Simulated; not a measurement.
Rock-salt ScN, treated with HSE06 (plane waves, PAW).

Numerical settings: plane-wave cutoff 460 eV, 10×10×10 k mesh, Fermi–Dirac smearing 0.01 eV, scalar-relativistic PAW data made under PBE.

Cell (relaxed at this level):

```cif
data_NSc
_chemical_formula_sum 'Sc1 N1'
_space_group_name_H-M_alt 'P 1'
_space_group_IT_number 1
_cell_length_a 3.17394
_cell_length_b 3.17394
_cell_length_c 3.17394
_cell_angle_alpha 60.000
_cell_angle_beta 60.000
_cell_angle_gamma 60.000
loop_
_space_group_symop_operation_xyz
  'x, y, z'
loop_
_atom_site_label
_atom_site_type_symbol
_atom_site_fract_x
_atom_site_fract_y
_atom_site_fract_z
_atom_site_occupancy
Sc1 Sc 0.00000 0.00000 0.00000 1
N1 N 0.50000 0.50000 0.50000 1
```

**Question.** Predict the band gap, direct gap at Γ, smallest direct gap on the k points sampled and bulk modulus B0.

**Answer.** 
- band gap = 0.91 eV (on the SCF k mesh) (indirect)
- direct gap at Γ = 3.76 eV
- smallest direct gap on the k points sampled = 2.00 eV
- bulk modulus B0 = 217 GPa

Measured, for comparison: band gap 0.9 ± 0.1 eV (temperature not stated, no zero-point or thermal correction, indirect Γ-X, our sources range from 0.90 to 1.30; as tabulated in Qteish et al. (2006), arXiv:cond-mat/0611435).
